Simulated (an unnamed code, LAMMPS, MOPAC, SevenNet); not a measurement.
# Ladder of methods for the bulk modulus of zinc-blende HgTe

Reference value: 42.3 GPa (measured, temperature not stated, no zero-point or thermal correction; as tabulated in Toher et al. (2017), arXiv:1611.05714).

```tsv
level (code)	value (GPa)	cell (Å³/atom)	difference (%)
Stillinger–Weber CdTeZnSeHgS0.sw (LAMMPS)	42.3	33.70	0.0
PM7 semi-empirical Hartree-Fock (MOPAC)	123	31.89	+191
SevenNet-0	32.6	37.01	-23
LDA (unnamed code)	47.5	33.30	+12.3
PBE (unnamed code)	34.2	36.77	-19.1
PBE+SOC (unnamed code)	34.7	36.41	-18.0
r²SCAN (unnamed code)	40.1	35.50	-5.2
HSE06 (unnamed code)	40.5	35.36	-4.3
Hartree–Fock (unnamed code)	39.2	37.97	-7.3
```

Leaving aside Stillinger–Weber CdTeZnSeHgS0.sw (fitted to chosen data, see below): The reference's temperature isn't stated, so close values are not ranked against it. Off by more than 20 %, or 28 % on the side where a correction would as a rule narrow the miss (bounds picked here): PM7 semi-empirical Hartree-Fock (MOPAC) (+191 %), SevenNet-0 (-23 %).

The reference isn't brought to a static lattice, while the calculations are for one, so the differences are not the levels' errors alone. A static lattice is as a rule stiffer than a warm one, by over a tenth in soft solids.  Density-functional levels without +SOC have no spin–orbit coupling. PM7 semi-empirical Hartree-Fock (MOPAC): the method was fitted mainly to molecules. PM7 semi-empirical Hartree-Fock (MOPAC): the run uses a supercell at the zone centre in place of a k mesh. Hartree–Fock: the cell is over a tenth larger than the published one (the level leaves out electron correlation, which would draw the atoms closer; it also opens a gap of 5.0 eV, where LDA and PBE give none). Each level is taken at its own relaxed cell. Cutoffs and k meshes differ between the levels. The unnamed code's density-functional and Hartree–Fock values are scalar-relativistic unless marked +SOC, with PAW data made under PBE.

Empirical potentials (Stillinger–Weber CdTeZnSeHgS0.sw) are fitted to chosen data: where that held the value shown, agreement is built in, and what lay outside the fit can be far off. Machine-learned potentials (SevenNet-0) are trained on DFT data: a solid inside that data is no test of them.

Differences are worked out from the printed values.

The unnamed code is a quantum-chemistry and plane-wave program.
